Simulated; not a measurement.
According to PBE in a plane-wave PAW code, BeBr₂ in the orthorhombic phase (Ibam; Br on 8j, Be on 4a) relaxes to a = 6.510 Å, b = 11.893 Å, c = 5.588 Å. Br has 2 nearest neighbours from 2.20 Å (bent); Be has 4 nearest neighbours from 2.20 Å (tetrahedral). Its formation energy from the elements is -1.04 eV/atom, with no fitted shifts.

It is gapped at this level: 5.16 eV (indirect). Electrons at the band edge weigh 0.42, 0.43, 0.44 mₑ (principal values).

An equation-of-state fit gives a bulk modulus of 0.9 GPa.

Measured, for comparison: ΔH_f (eV/atom) -1.23 [room temperature; 298 K; as given in Amanda Wang, Ryan Kingsbury, Matthew McDermott et al., Scientific Reports (2021), doi:10.1038/s41598-021-94550-5] against -1.04. The calculation is for a static lattice.

The workflow started from an entry of the Crystallography Open Database (COD). Whether it is the stable phase at ambient conditions was not checked. The PBE relaxation kept the symmetry of its start; its stability against distortions is not shown here. The volume lies over 15 % above that of the usual cell of this phase: another minimum, or an error of the functional. A crystal of weakly bound chains computed without a dispersion correction: the cell and the soft elastic constants depend strongly on that. The references are the lowest solids computed at this level, not always the standard phases. Scalar-relativistic: spin–orbit coupling is off unless named, which matters more the heavier the elements.

Potentials: the later of the program's two PAW sets.
